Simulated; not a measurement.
Computed properties of Os

Os:
```xyz
2
Lattice="2.7286 0.0000 0.0000 -1.3643 2.3630 0.0000 0.0000 0.0000 4.3096" Properties=species:S:1:pos:R:3 pbc="T T T"
Os     0.0000     1.5753     1.0774
Os     1.3643     0.7877     3.2322
```

Space group P6_3/mmc (No. 194), hcp (Mg type); conventional cell a = b = 2.729 Å, c = 4.310 Å, α = β = 90.00°, γ = 120.00°.

Method: the unnamed program at the PBEsol level (PAW). Structure relaxed to zero pressure with the same functional. Other levels are named where they apply.

**Cell and energy**

- Volume per atom = 13.89 Å³
- Density = 22.74 g/cm³

**Electronic structure**

Electronic character: metallic (no gap)
Density of states at the Fermi level: 0.59 states/eV per atom (mean over ±0.08 eV)
Gap with spin–orbit coupling: none (metallic)

**Mechanics**

Bulk modulus (Birch–Murnaghan fit): 431 GPa
Pressure derivative B′: 4.7
Elastic constants (relaxed ions, GPa): C11 = 792, C12 = 241, C13 = 235, C33 = 888, C44 = 276
Mechanical stability: stable (all eigenvalues of C positive)
Hill bulk and shear moduli: 432 and 283 GPa
Young's modulus: 696 GPa
Poisson's ratio: 0.23
Debye temperature from the elastic constants: 484 K

**Phonons**

* **Highest zone-centre frequency**: 221 cm^-1
* **Zone-centre stability**: no imaginary mode at Γ

Measured values beside these (the calculation is for a static lattice, so differences also hold thermal and zero-point effects unless the basis says static lattice):

```tsv
quantity	measured	PBEsol	basis and source
V (Å³/atom)	13.85	13.89	static lattice; 0 K; as given in K. Lejaeghere, V. Van Speybroeck, G. Van Oost et al., Critical reviews in solid state and materials sciences (2013), arXiv:1204.2733
B₀ (GPa)	425	431	static lattice; 0 K; zero-point energy and finite temperature contributions removed; as given in Vázquez-Parga, Fernández-Martínez, Viñes, J. Chem. Theory Comput. (2023), doi:10.1021/acs.jctc.3c00612
C11 (GPa)	763	792	0 K or low temperature; 0 K; as given in Zhong-Li Liu, Ya-Dong Wei, Xiao-Dong Xu et al., Computational Materials Science (2023), arXiv:2002.00005
C12 (GPa)	228	241	0 K or low temperature; 0 K; as given in Zhong-Li Liu, Ya-Dong Wei, Xiao-Dong Xu et al., Computational Materials Science (2023), arXiv:2002.00005
C13 (GPa)	218	235	0 K or low temperature; 0 K; as given in Zhong-Li Liu, Ya-Dong Wei, Xiao-Dong Xu et al., Computational Materials Science (2023), arXiv:2002.00005
C33 (GPa)	843	888	0 K or low temperature; 0 K; as given in Zhong-Li Liu, Ya-Dong Wei, Xiao-Dong Xu et al., Computational Materials Science (2023), arXiv:2002.00005
C44 (GPa)	269	276	0 K or low temperature; 0 K; as given in Zhong-Li Liu, Ya-Dong Wei, Xiao-Dong Xu et al., Computational Materials Science (2023), arXiv:2002.00005
```

The PBEsol relaxation kept the symmetry of its start. No spin polarisation was allowed. As this level gives no gap, shear constants depend on the k-mesh and smearing (Fermi–Dirac, 0.1 eV here). As this level gives no gap, phonon frequencies hold no LO–TO term and depend on the k-mesh and smearing (Fermi–Dirac, 0.1 eV here). Axis ratios of metals converge slowly with the k-mesh, so a and c are less sure than the volume. Spin–orbit coupling is left out wherever it is not named.

Potentials: the earlier of the program's two PAW sets. The files were generated under PBE; for other functionals the program regenerates the frozen cores, and for LDA and PBEsol the local potential too.
